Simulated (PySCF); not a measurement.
**Working out the ionisation energy of S**

S [Ne] 3s2 3p4 (3P) → S⁺ [Ne] 3s2 3p3 (4S). All numbers are calculated (PySCF 2.14, scalar relativity by spin-free X2C-1e, in aug-cc-pCVTZ-DK with one added diffuse shell each of s, p, d, f type (9s8p6d4f, 91 functions)). Frozen: [Ne]. Energies in hartree (1 hartree = 27.21139 eV):

```
            part    S (lower)   S⁺ (upper)
             UHF  -398.591033  -398.252127
CCSD correlation    -0.143166    -0.110975
             (T)    -0.005178    -0.003668
```

Problem. What does Hartree-Fock give?

Solution. (-398.252127) − (-398.591033) = 0.338906 hartree = 9.222 eV.

Problem. What do CCSD and CCSD(T) give?

Solution. The CCSD correlation energies differ by 0.032191 hartree = 0.876 eV and the triples by 0.001510 hartree = 0.041 eV, so CCSD gives 10.098 eV and CCSD(T) 10.139 eV.

Measured between the centres of the two terms (NIST): 10.336 eV, so CCSD(T) (valence) is off by -0.197 eV.

What remains against the reference includes basis incompleteness, the frozen core and higher excitations.
